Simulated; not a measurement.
# N2H (doublet): PBE, r2SCAN, PBE0, B3LYP over a scan of the angle N2–N1–H3, cc-pVDZ, part 2 of 3

Gaussian basis; cc-pVDZ, all electrons in the functionals. The steps go on from the part before.

## (16) r2SCAN, 155.1°

The input, in.yaml:

```yaml
crystal:
  periodic: [false, false, false]
  atoms:
    - {symbol: N, position_ang: [0.000000, 0.063185, 0.525268]}
    - {symbol: N, position_ang: [0.000000, -0.109620, -0.626516]}
    - {symbol: H, position_ang: [0.000000, 0.645280, 1.406973]}
basis:
  gaussian: {orbitals: cc-pVDZ}
magnetization: {spin_polarized: true, initial_magnetization: 1}
hamiltonian: {xc: {name: r2SCAN}}
output: {forces: true}
```

Launch:

```console
$ dft run in.yaml --threads 1 --pin off --events-out ev --progress --plain --max-ram 2393MiB
```

The log of the run:

```text
Functional definition: r2SCAN
  name "r2SCAN"
  cite "Furness, Kaplan, Ning, Perdew & Sun, J. Phys. Chem. Lett. 11, 8208 (2020) doi:10.1021/acs.jpclett.0c02405"
  cite "Furness, Kaplan, Ning, Perdew & Sun, J. Phys. Chem. Lett. 11, 9248 (2020) doi:10.1021/acs.jpclett.0c03077"
  parent r2scan
  parameter k0 = 0.174
  parameter k1 = 0.065
  parameter a1 = 4.9479
  exchange = r2scan_x(k0 = k0, k1 = k1, a1 = a1)
  correlation = r2scan_c
318 factors; integrals over basis functions are off by at most 1.4e-3 eV
mean field evaluation 1: about -2990.2466 eV, gradient 1.9e1 eV
mean field evaluation 2: about -2989.8106 eV, gradient 2.1e1 eV
mean field evaluation 4: about -2991.9564 eV, gradient 2.0e0 eV
mean field evaluation 8: about -2991.9715 eV, gradient 5.4e-2 eV
mean field evaluation 16: about -2991.9715 eV, gradient 4.9e-5 eV
mean field -2991.97154916 eV, -109.9529264006 hartree, gradient 4.8e-5 eV, S^2 0.753666; 3 other end points of the search recorded, 0 dependent functions left out
the calculation of the forces begins
reference -2991.97155415 eV, -109.9529265837 hartree; 8, 7 occupied and 25, 26 virtual orbitals, 318 factors
Total energy: -2991.97155415 eV, -109.9529265837 hartree
Atom 0 at     0.000000     0.063185     0.525268 Å, force     0.000000    -2.718782     2.642387 eV/Å
Atom 1 at     0.000000    -0.109620    -0.626516 Å, force    -0.000000     1.452765    -1.299646 eV/Å
Atom 2 at     0.000000     0.645280     1.406973 Å, force    -0.000000     1.266017    -1.342741 eV/Å
Dipole moment:     0.000000     0.224026     0.446714 e Å
```

Wall time 2.5 s (1 thread of Arm Neoverse V1, shared host).

From the report: ⟨S²⟩ of the determinant 0.754 (pure doublet: 0.75).

From 117.5°: +74.5 kJ/mol.

## (17) r2SCAN, 180.0°

The input, in.yaml:

```yaml
crystal:
  periodic: [false, false, false]
  atoms:
    - {symbol: N, position_ang: [0.000000, 0.000000, 0.036051]}
    - {symbol: N, position_ang: [0.000000, 0.000000, -1.128624]}
    - {symbol: H, position_ang: [0.000000, 0.000000, 1.092573]}
basis:
  gaussian: {orbitals: cc-pVDZ}
magnetization: {spin_polarized: true, initial_magnetization: 1}
hamiltonian: {xc: {name: r2SCAN}}
```

Same command.

The log of the run (excerpt; [...] marks lines left out):

```text
Functional definition: r2SCAN
  name "r2SCAN"
  cite "Furness, Kaplan, Ning, Perdew & Sun, J. Phys. Chem. Lett. 11, 8208 (2020) doi:10.1021/acs.jpclett.0c02405"
  cite "Furness, Kaplan, Ning, Perdew & Sun, J. Phys. Chem. Lett. 11, 9248 (2020) doi:10.1021/acs.jpclett.0c03077"
  parent r2scan
[...]
318 factors; integrals over basis functions are off by at most 1.2e-3 eV
[...]
mean field -2991.40746111 eV, -109.9321965471 hartree, gradient 2.7e-6 eV, S^2 0.753100; 1 other end points of the search recorded, 0 dependent functions left out
reference -2991.40746538 eV, -109.9321967039 hartree; 8, 7 occupied and 25, 26 virtual orbitals, 318 factors
Total energy: -2991.40746538 eV, -109.9321967039 hartree
```

Wall time 1.9 s (1 thread of Arm Neoverse V1, shared host).

From the report: ⟨S²⟩ of the determinant 0.753 (pure doublet: 0.75).

From 117.5°: +128.9 kJ/mol.

## (18) PBE0, 72.1°

The input, in.yaml:

```yaml
crystal:
  periodic: [false, false, false]
  atoms:
    - {symbol: N, position_ang: [0.000000, -0.341313, 0.462062]}
    - {symbol: N, position_ang: [0.000000, 0.292460, -0.515077]}
    - {symbol: H, position_ang: [0.000000, 0.678886, 0.736711]}
basis:
  gaussian: {orbitals: cc-pVDZ}
magnetization: {spin_polarized: true, initial_magnetization: 1}
hamiltonian: {xc: {name: PBE0}}
output: {forces: true, orbitals: {seedname: orbitals}}
```

Launched as before.

The log of the run:

```text
Functional definition: PBE0
  name "PBE0"
  cite "Adamo & Barone, J. Chem. Phys. 110, 6158 (1999) doi:10.1063/1.478522"
  cite "Perdew, Burke & Ernzerhof, Phys. Rev. Lett. 77, 3865 (1996) doi:10.1103/PhysRevLett.77.3865"
  parent pbe
  parameter a = 0.25
  parameter kappa = 0.804
  parameter beta = 0.06672455060314922
  exchange = (1 - a)*pbe_x(kappa = kappa, mu = beta*pi^2/3) + a*exact_x
  correlation = pbe_c(beta = beta)
318 factors; integrals over basis functions are off by at most 1.5e-3 eV
mean field evaluation 1: about -2988.2281 eV, gradient 1.5e1 eV
mean field evaluation 2: about -2988.6964 eV, gradient 1.2e1 eV
mean field evaluation 4: about -2989.3274 eV, gradient 1.4e0 eV
mean field evaluation 8: about -2989.3341 eV, gradient 3.5e-2 eV
mean field evaluation 16: about -2989.3342 eV, gradient 2.7e-5 eV
mean field -2989.33415486 eV, -109.8560039478 hartree, gradient 2.7e-5 eV, S^2 0.754353; 1 other end points of the search recorded, 0 dependent functions left out
the calculation of the forces begins
reference -2989.33416488 eV, -109.8560043160 hartree; 8, 7 occupied and 25, 26 virtual orbitals, 318 factors
Total energy: -2989.33416488 eV, -109.8560043160 hartree
Atom 0 at     0.000000    -0.341313     0.462062 Å, force     0.000000    -1.076063     3.620074 eV/Å
Atom 1 at     0.000000     0.292460    -0.515077 Å, force    -0.000000     0.904150    -7.393207 eV/Å
Atom 2 at     0.000000     0.678886     0.736711 Å, force    -0.000000     0.171914     3.773133 eV/Å
Dipole moment:    -0.000000     0.195677     0.203392 e Å
```

It took 0.75 s on 1 thread of Arm Neoverse V1, shared host.

From the report: ⟨S²⟩ of the determinant 0.754 (pure doublet: 0.75).

## (19) PBE0, 88.5°

The input, in.yaml:

```yaml
crystal:
  periodic: [false, false, false]
  atoms:
    - {symbol: N, position_ang: [0.000000, -0.269199, 0.495912]}
    - {symbol: N, position_ang: [0.000000, 0.218726, -0.561631]}
    - {symbol: H, position_ang: [0.000000, 0.701397, 0.913263]}
basis:
  gaussian: {orbitals: cc-pVDZ}
magnetization: {spin_polarized: true, initial_magnetization: 1}
hamiltonian: {xc: {name: PBE0}}
output: {orbitals: {seedname: orbitals}}
```

Same command.

The log of the run (excerpt; [...] marks lines left out):

```text
Functional definition: PBE0
  name "PBE0"
  cite "Adamo & Barone, J. Chem. Phys. 110, 6158 (1999) doi:10.1063/1.478522"
  cite "Perdew, Burke & Ernzerhof, Phys. Rev. Lett. 77, 3865 (1996) doi:10.1103/PhysRevLett.77.3865"
  parent pbe
[...]
318 factors; integrals over basis functions are off by at most 1.6e-3 eV
[...]
mean field -2990.30993029 eV, -109.8918630333 hartree, gradient 3.2e-5 eV, S^2 0.755145; 0 other end points of the search recorded, 0 dependent functions left out
reference -2990.30994060 eV, -109.8918634123 hartree; 8, 7 occupied and 25, 26 virtual orbitals, 318 factors
Total energy: -2990.30994060 eV, -109.8918634123 hartree
```

Wall time 0.6 s (1 thread of Arm Neoverse V1, shared host).

From the report: ⟨S²⟩ of the determinant 0.755 (pure doublet: 0.75).

## (20) PBE0, 104.3°

The input, in.yaml:

```yaml
crystal:
  periodic: [false, false, false]
  atoms:
    - {symbol: N, position_ang: [0.000000, -0.194499, 0.518939]}
    - {symbol: N, position_ang: [0.000000, 0.143441, -0.595630]}
    - {symbol: H, position_ang: [0.000000, 0.709522, 1.065732]}
basis:
  gaussian: {orbitals: cc-pVDZ}
magnetization: {spin_polarized: true, initial_magnetization: 1}
hamiltonian: {xc: {name: PBE0}}
output: {orbitals: {seedname: orbitals}}
```

The command is unchanged.

The log of the run (excerpt; [...] marks lines left out):

```text
Functional definition: PBE0
  name "PBE0"
  cite "Adamo & Barone, J. Chem. Phys. 110, 6158 (1999) doi:10.1063/1.478522"
  cite "Perdew, Burke & Ernzerhof, Phys. Rev. Lett. 77, 3865 (1996) doi:10.1103/PhysRevLett.77.3865"
  parent pbe
[...]
318 factors; integrals over basis functions are off by at most 1.6e-3 eV
[...]
mean field -2990.82337953 eV, -109.9107319447 hartree, gradient 2.6e-5 eV, S^2 0.755575; 0 other end points of the search recorded, 0 dependent functions left out
reference -2990.82339031 eV, -109.9107323409 hartree; 8, 7 occupied and 25, 26 virtual orbitals, 318 factors
Total energy: -2990.82339031 eV, -109.9107323409 hartree
```

Wall time 0.6 s (1 thread of Arm Neoverse V1, shared host).

From the report: ⟨S²⟩ of the determinant 0.756 (pure doublet: 0.75).

## (21) PBE0, 117.5°

The input, in.yaml:

```yaml
crystal:
  periodic: [false, false, false]
  atoms:
    - {symbol: N, position_ang: [0.000000, -0.129220, 0.530635]}
    - {symbol: N, position_ang: [0.000000, 0.078416, -0.615382]}
    - {symbol: H, position_ang: [0.000000, 0.705987, 1.177680]}
basis:
  gaussian: {orbitals: cc-pVDZ}
magnetization: {spin_polarized: true, initial_magnetization: 1}
hamiltonian: {xc: {name: PBE0}}
output: {forces: true, orbitals: {seedname: orbitals}}
```

The command is unchanged.

The log of the run:

```text
Functional definition: PBE0
  name "PBE0"
  cite "Adamo & Barone, J. Chem. Phys. 110, 6158 (1999) doi:10.1063/1.478522"
  cite "Perdew, Burke & Ernzerhof, Phys. Rev. Lett. 77, 3865 (1996) doi:10.1103/PhysRevLett.77.3865"
  parent pbe
  parameter a = 0.25
  parameter kappa = 0.804
  parameter beta = 0.06672455060314922
  exchange = (1 - a)*pbe_x(kappa = kappa, mu = beta*pi^2/3) + a*exact_x
  correlation = pbe_c(beta = beta)
319 factors; integrals over basis functions are off by at most 1.6e-3 eV
mean field evaluation 1: about -2989.8437 eV, gradient 1.5e1 eV
mean field evaluation 2: about -2990.2340 eV, gradient 1.2e1 eV
mean field evaluation 4: about -2990.9355 eV, gradient 1.1e0 eV
mean field evaluation 8: about -2990.9369 eV, gradient 3.1e-2 eV
mean field evaluation 16: about -2990.9369 eV, gradient 2.1e-5 eV
mean field -2990.93694096 eV, -109.9149052504 hartree, gradient 2.1e-5 eV, S^2 0.755276; 0 other end points of the search recorded, 0 dependent functions left out
the calculation of the forces begins
reference -2990.93695193 eV, -109.9149056537 hartree; 8, 7 occupied and 25, 26 virtual orbitals, 319 factors
Total energy: -2990.93695193 eV, -109.9149056537 hartree
Atom 0 at     0.000000    -0.129220     0.530635 Å, force    -0.000000    -0.471540     0.908193 eV/Å
Atom 1 at     0.000000     0.078416    -0.615382 Å, force     0.000000     0.226197    -1.048580 eV/Å
Atom 2 at     0.000000     0.705987     1.177680 Å, force     0.000000     0.245344     0.140387 eV/Å
Dipole moment:     0.000000     0.232010     0.314548 e Å
```

Wall time 0.69 s (1 thread of Arm Neoverse V1, shared host).

From the report: ⟨S²⟩ of the determinant 0.755 (pure doublet: 0.75).

## (22) PBE0, 125.6°

The input, in.yaml:

```yaml
crystal:
  periodic: [false, false, false]
  atoms:
    - {symbol: N, position_ang: [0.000000, -0.088225, 0.534340]}
    - {symbol: N, position_ang: [0.000000, 0.037912, -0.623485]}
    - {symbol: H, position_ang: [0.000000, 0.699172, 1.238786]}
basis:
  gaussian: {orbitals: cc-pVDZ}
magnetization: {spin_polarized: true, initial_magnetization: 1}
hamiltonian: {xc: {name: PBE0}}
output: {orbitals: {seedname: orbitals}}
```

Same command.

The log of the run (excerpt; [...] marks lines left out):

```text
Functional definition: PBE0
  name "PBE0"
  cite "Adamo & Barone, J. Chem. Phys. 110, 6158 (1999) doi:10.1063/1.478522"
  cite "Perdew, Burke & Ernzerhof, Phys. Rev. Lett. 77, 3865 (1996) doi:10.1103/PhysRevLett.77.3865"
  parent pbe
[...]
319 factors; integrals over basis functions are off by at most 1.6e-3 eV
[...]
mean field -2990.88983139 eV, -109.9131740055 hartree, gradient 2.1e-5 eV, S^2 0.754974; 0 other end points of the search recorded, 0 dependent functions left out
reference -2990.88984241 eV, -109.9131744107 hartree; 8, 7 occupied and 25, 26 virtual orbitals, 319 factors
Total energy: -2990.88984241 eV, -109.9131744107 hartree
```

It took 0.64 s on 1 thread of Arm Neoverse V1, shared host.

From the report: ⟨S²⟩ of the determinant 0.755 (pure doublet: 0.75).

From 117.5°: +4.5 kJ/mol.

## (23) PBE0, 139.5°

The input, in.yaml:

```yaml
crystal:
  periodic: [false, false, false]
  atoms:
    - {symbol: N, position_ang: [0.000000, -0.016999, 0.534471]}
    - {symbol: N, position_ang: [0.000000, -0.031889, -0.630109]}
    - {symbol: H, position_ang: [0.000000, 0.679372, 1.329018]}
basis:
  gaussian: {orbitals: cc-pVDZ}
magnetization: {spin_polarized: true, initial_magnetization: 1}
hamiltonian: {xc: {name: PBE0}}
output: {orbitals: {seedname: orbitals}}
```

Launched as before.

The log of the run (excerpt; [...] marks lines left out):

```text
Functional definition: PBE0
  name "PBE0"
  cite "Adamo & Barone, J. Chem. Phys. 110, 6158 (1999) doi:10.1063/1.478522"
  cite "Perdew, Burke & Ernzerhof, Phys. Rev. Lett. 77, 3865 (1996) doi:10.1103/PhysRevLett.77.3865"
  parent pbe
[...]
319 factors; integrals over basis functions are off by at most 1.5e-3 eV
[...]
mean field -2990.64097894 eV, -109.9040288469 hartree, gradient 1.4e-5 eV, S^2 0.754417; 1 other end points of the search recorded, 0 dependent functions left out
reference -2990.64099006 eV, -109.9040292553 hartree; 8, 7 occupied and 25, 26 virtual orbitals, 319 factors
Total energy: -2990.64099006 eV, -109.9040292553 hartree
```

It took 0.73 s on 1 thread of Arm Neoverse V1, shared host.

From the report: ⟨S²⟩ of the determinant 0.754 (pure doublet: 0.75).

From 117.5°: +28.6 kJ/mol.

## (24) PBE0, 155.1°

The input, in.yaml:

```yaml
crystal:
  periodic: [false, false, false]
  atoms:
    - {symbol: N, position_ang: [0.000000, 0.063185, 0.525268]}
    - {symbol: N, position_ang: [0.000000, -0.109620, -0.626516]}
    - {symbol: H, position_ang: [0.000000, 0.645280, 1.406973]}
basis:
  gaussian: {orbitals: cc-pVDZ}
magnetization: {spin_polarized: true, initial_magnetization: 1}
hamiltonian: {xc: {name: PBE0}}
output: {forces: true, orbitals: {seedname: orbitals}}
```

Launched as before.

The log of the run:

```text
Functional definition: PBE0
  name "PBE0"
  cite "Adamo & Barone, J. Chem. Phys. 110, 6158 (1999) doi:10.1063/1.478522"
  cite "Perdew, Burke & Ernzerhof, Phys. Rev. Lett. 77, 3865 (1996) doi:10.1103/PhysRevLett.77.3865"
  parent pbe
  parameter a = 0.25
  parameter kappa = 0.804
  parameter beta = 0.06672455060314922
  exchange = (1 - a)*pbe_x(kappa = kappa, mu = beta*pi^2/3) + a*exact_x
  correlation = pbe_c(beta = beta)
318 factors; integrals over basis functions are off by at most 1.4e-3 eV
mean field evaluation 1: about -2988.9331 eV, gradient 1.6e1 eV
mean field evaluation 2: about -2989.1508 eV, gradient 1.5e1 eV
mean field evaluation 4: about -2990.1818 eV, gradient 1.4e0 eV
mean field evaluation 8: about -2990.1861 eV, gradient 2.0e-2 eV
mean field evaluation 16: about -2990.1862 eV, gradient 3.6e-5 eV
mean field -2990.18616216 eV, -109.8873146385 hartree, gradient 3.6e-5 eV, S^2 0.753770; 1 other end points of the search recorded, 0 dependent functions left out
the calculation of the forces begins
reference -2990.18617337 eV, -109.8873150503 hartree; 8, 7 occupied and 25, 26 virtual orbitals, 318 factors
Total energy: -2990.18617337 eV, -109.8873150503 hartree
Atom 0 at     0.000000     0.063185     0.525268 Å, force    -0.000000    -2.528426     2.250793 eV/Å
Atom 1 at     0.000000    -0.109620    -0.626516 Å, force    -0.000000     1.493708    -0.665066 eV/Å
Atom 2 at     0.000000     0.645280     1.406973 Å, force     0.000000     1.034717    -1.585727 eV/Å
Dipole moment:     0.000000     0.232372     0.456623 e Å
```

It took 0.78 s on 1 thread of Arm Neoverse V1, shared host.

From the report: ⟨S²⟩ of the determinant 0.754 (pure doublet: 0.75).

From 117.5°: +72.4 kJ/mol.

## (25) PBE0, 180.0°

The input, in.yaml:

```yaml
crystal:
  periodic: [false, false, false]
  atoms:
    - {symbol: N, position_ang: [0.000000, 0.000000, 0.036051]}
    - {symbol: N, position_ang: [0.000000, 0.000000, -1.128624]}
    - {symbol: H, position_ang: [0.000000, 0.000000, 1.092573]}
basis:
  gaussian: {orbitals: cc-pVDZ}
magnetization: {spin_polarized: true, initial_magnetization: 1}
hamiltonian: {xc: {name: PBE0}}
output: {orbitals: {seedname: orbitals}}
```

Same command.

The log of the run (excerpt; [...] marks lines left out):

```text
Functional definition: PBE0
  name "PBE0"
  cite "Adamo & Barone, J. Chem. Phys. 110, 6158 (1999) doi:10.1063/1.478522"
  cite "Perdew, Burke & Ernzerhof, Phys. Rev. Lett. 77, 3865 (1996) doi:10.1103/PhysRevLett.77.3865"
  parent pbe
[...]
318 factors; integrals over basis functions are off by at most 1.2e-3 eV
[...]
mean field -2989.64009248 eV, -109.8672469477 hartree, gradient 3.9e-5 eV, S^2 0.752847; 0 other end points of the search recorded, 0 dependent functions left out
reference -2989.64010241 eV, -109.8672473128 hartree; 8, 7 occupied and 25, 26 virtual orbitals, 318 factors
Total energy: -2989.64010241 eV, -109.8672473128 hartree
```

Wall time 0.57 s (1 thread of Arm Neoverse V1, shared host).

From the report: ⟨S²⟩ of the determinant 0.753 (pure doublet: 0.75).

From 117.5°: +125.1 kJ/mol.

## (26) B3LYP, 72.1°

The input, in.yaml:

```yaml
crystal:
  periodic: [false, false, false]
  atoms:
    - {symbol: N, position_ang: [0.000000, -0.341313, 0.462062]}
    - {symbol: N, position_ang: [0.000000, 0.292460, -0.515077]}
    - {symbol: H, position_ang: [0.000000, 0.678886, 0.736711]}
basis:
  gaussian: {orbitals: cc-pVDZ}
magnetization: {spin_polarized: true, initial_magnetization: 1}
hamiltonian: {xc: {name: B3LYP}}
```

Launched as before.

The log of the run (excerpt; [...] marks lines left out):

```text
Functional definition: B3LYP
  name "B3LYP"
  cite "Stephens, Devlin, Chabalowski & Frisch, J. Phys. Chem. 98, 11623 (1994) doi:10.1021/j100096a001"
  cite "Becke, Phys. Rev. A 38, 3098 (1988) doi:10.1103/PhysRevA.38.3098"
  cite "Lee, Yang & Parr, Phys. Rev. B 37, 785 (1988) doi:10.1103/PhysRevB.37.785"
  cite "Vosko, Wilk & Nusair, Can. J. Phys. 58, 1200 (1980) doi:10.1139/p80-159"
[...]
318 factors; integrals over basis functions are off by at most 1.5e-3 eV
[...]
mean field -2992.63765578 eV, -109.9774053673 hartree, gradient 1.4e-5 eV, S^2 0.753705; 1 other end points of the search recorded, 0 dependent functions left out
reference -2992.63776635 eV, -109.9774094307 hartree; 8, 7 occupied and 25, 26 virtual orbitals, 318 factors
Total energy: -2992.63776635 eV, -109.9774094307 hartree
```

It took 0.63 s on 1 thread of Arm Neoverse V1, shared host.

From the report: ⟨S²⟩ of the determinant 0.754 (pure doublet: 0.75).

## (27) B3LYP, 88.5°

The input, in.yaml:

```yaml
crystal:
  periodic: [false, false, false]
  atoms:
    - {symbol: N, position_ang: [0.000000, -0.269199, 0.495912]}
    - {symbol: N, position_ang: [0.000000, 0.218726, -0.561631]}
    - {symbol: H, position_ang: [0.000000, 0.701397, 0.913263]}
basis:
  gaussian: {orbitals: cc-pVDZ}
magnetization: {spin_polarized: true, initial_magnetization: 1}
hamiltonian: {xc: {name: B3LYP}}
```

Launched as before.

The log of the run (excerpt; [...] marks lines left out):

```text
Functional definition: B3LYP
  name "B3LYP"
  cite "Stephens, Devlin, Chabalowski & Frisch, J. Phys. Chem. 98, 11623 (1994) doi:10.1021/j100096a001"
  cite "Becke, Phys. Rev. A 38, 3098 (1988) doi:10.1103/PhysRevA.38.3098"
  cite "Lee, Yang & Parr, Phys. Rev. B 37, 785 (1988) doi:10.1103/PhysRevB.37.785"
  cite "Vosko, Wilk & Nusair, Can. J. Phys. 58, 1200 (1980) doi:10.1139/p80-159"
[...]
318 factors; integrals over basis functions are off by at most 1.6e-3 eV
[...]
mean field -2993.65129766 eV, -110.0146560194 hartree, gradient 1.6e-5 eV, S^2 0.754331; 0 other end points of the search recorded, 0 dependent functions left out
reference -2993.65140744 eV, -110.0146600536 hartree; 8, 7 occupied and 25, 26 virtual orbitals, 318 factors
Total energy: -2993.65140744 eV, -110.0146600536 hartree
```

Run time: 0.6 s. Hardware: 1 thread of Arm Neoverse V1, shared host.

From the report: ⟨S²⟩ of the determinant 0.754 (pure doublet: 0.75).

## (28) B3LYP, 104.3°

The input, in.yaml:

```yaml
crystal:
  periodic: [false, false, false]
  atoms:
    - {symbol: N, position_ang: [0.000000, -0.194499, 0.518939]}
    - {symbol: N, position_ang: [0.000000, 0.143441, -0.595630]}
    - {symbol: H, position_ang: [0.000000, 0.709522, 1.065732]}
basis:
  gaussian: {orbitals: cc-pVDZ}
magnetization: {spin_polarized: true, initial_magnetization: 1}
hamiltonian: {xc: {name: B3LYP}}
```

Same command.

The log of the run (excerpt; [...] marks lines left out):

```text
Functional definition: B3LYP
  name "B3LYP"
  cite "Stephens, Devlin, Chabalowski & Frisch, J. Phys. Chem. 98, 11623 (1994) doi:10.1021/j100096a001"
  cite "Becke, Phys. Rev. A 38, 3098 (1988) doi:10.1103/PhysRevA.38.3098"
  cite "Lee, Yang & Parr, Phys. Rev. B 37, 785 (1988) doi:10.1103/PhysRevB.37.785"
  cite "Vosko, Wilk & Nusair, Can. J. Phys. 58, 1200 (1980) doi:10.1139/p80-159"
[...]
318 factors; integrals over basis functions are off by at most 1.6e-3 eV
[...]
mean field -2994.18719349 eV, -110.0343498278 hartree, gradient 5.8e-5 eV, S^2 0.754660; 0 other end points of the search recorded, 0 dependent functions left out
reference -2994.18730502 eV, -110.0343539263 hartree; 8, 7 occupied and 25, 26 virtual orbitals, 318 factors
Total energy: -2994.18730502 eV, -110.0343539263 hartree
```

It took 0.57 s on 1 thread of Arm Neoverse V1, shared host.

From the report: ⟨S²⟩ of the determinant 0.755 (pure doublet: 0.75).

## (29) B3LYP, 117.5°

The input, in.yaml:

```yaml
crystal:
  periodic: [false, false, false]
  atoms:
    - {symbol: N, position_ang: [0.000000, -0.129220, 0.530635]}
    - {symbol: N, position_ang: [0.000000, 0.078416, -0.615382]}
    - {symbol: H, position_ang: [0.000000, 0.705987, 1.177680]}
basis:
  gaussian: {orbitals: cc-pVDZ}
magnetization: {spin_polarized: true, initial_magnetization: 1}
hamiltonian: {xc: {name: B3LYP}}
```

Launched as before.

The log of the run (excerpt; [...] marks lines left out):

```text
Functional definition: B3LYP
  name "B3LYP"
  cite "Stephens, Devlin, Chabalowski & Frisch, J. Phys. Chem. 98, 11623 (1994) doi:10.1021/j100096a001"
  cite "Becke, Phys. Rev. A 38, 3098 (1988) doi:10.1103/PhysRevA.38.3098"
  cite "Lee, Yang & Parr, Phys. Rev. B 37, 785 (1988) doi:10.1103/PhysRevB.37.785"
  cite "Vosko, Wilk & Nusair, Can. J. Phys. 58, 1200 (1980) doi:10.1139/p80-159"
[...]
319 factors; integrals over basis functions are off by at most 1.6e-3 eV
[...]
mean field -2994.31177180 eV, -110.0389279963 hartree, gradient 9.3e-6 eV, S^2 0.754419; 0 other end points of the search recorded, 0 dependent functions left out
reference -2994.31188347 eV, -110.0389321001 hartree; 8, 7 occupied and 25, 26 virtual orbitals, 319 factors
Total energy: -2994.31188347 eV, -110.0389321001 hartree
```

It took 0.63 s on 1 thread of Arm Neoverse V1, shared host.

From the report: ⟨S²⟩ of the determinant 0.754 (pure doublet: 0.75).

(Continued in part 3 of 3.)
